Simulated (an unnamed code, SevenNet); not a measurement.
**How well does each level of theory give the lattice parameter c of 1T (CdI2-type) TiSe₂ (undistorted form, which takes a superstructure on cooling)?**

Reference value: 5.996 Å (measured, temperature not stated, zero-point anharmonic expansion removed (computed with revB86b-DF2); no thermal correction; as tabulated in Björkman (2014), arXiv:1406.2436).

Q: What do SevenNet-l3i5, LDA, PBE, PBE-D3(BJ), PBE-D4, HSE06, HSE06-D3(BJ), PBE0, PBE0-D4 give, and how far is each from the reference?

A: 
| level (code) | value (Å) | difference (%) |
|---|---|---|
| SevenNet-l3i5 | 6.555 | +9.32 |
| LDA (unnamed code) | 5.808 | -3.14 |
| PBE (unnamed code) | 6.728 | +12.2 |
| PBE-D3(BJ) (unnamed code) | 5.863 | -2.22 |
| PBE-D4 (unnamed code) | 5.949 | -0.78 |
| HSE06 (unnamed code) | 6.676 | +11.3 |
| HSE06-D3(BJ) (unnamed code) | 5.792 | -3.40 |
| PBE0 (unnamed code) | 6.667 | +11.2 |
| PBE0-D4 (unnamed code) | 5.991 | -0.08 |

The reference's temperature isn't stated, so close values are not ranked against it. Off by more than 1.75 %, or 2.45 % on the side where a correction would as a rule narrow the miss (bounds picked here): PBE (+12.2 %), HSE06 (+11.3 %), PBE0 (+11.2 %), SevenNet-l3i5 (+9.32 %), HSE06-D3(BJ) (-3.40 %), LDA (-3.14 %).

The reference isn't brought to a static lattice, while the calculations are for one, so the differences are not the levels' errors alone.  LDA: LDA has no dispersion term either, though it tends to give short spacings of layers, chains or molecules. PBE: for a layered or molecular solid the relaxed cell lies over 5 % above the published volume, where the minimum can be shallow. PBE, HSE06, PBE0: the cell comes from a level without a dispersion term, which matters for the spacing of layers, chains or molecules. HSE06-D3(BJ), PBE0-D4: exact exchange on metals is sensitive to the k mesh and can open a false gap. Cutoffs and k meshes differ between the levels. The unnamed code's density-functional and Hartree–Fock values are scalar-relativistic unless marked +SOC, with PAW data made under PBE.

Machine-learned potentials (SevenNet-l3i5) are trained on DFT data: a solid inside that data is no test of them.

Differences are worked out from the printed values.

The unnamed code is a first-principles code.
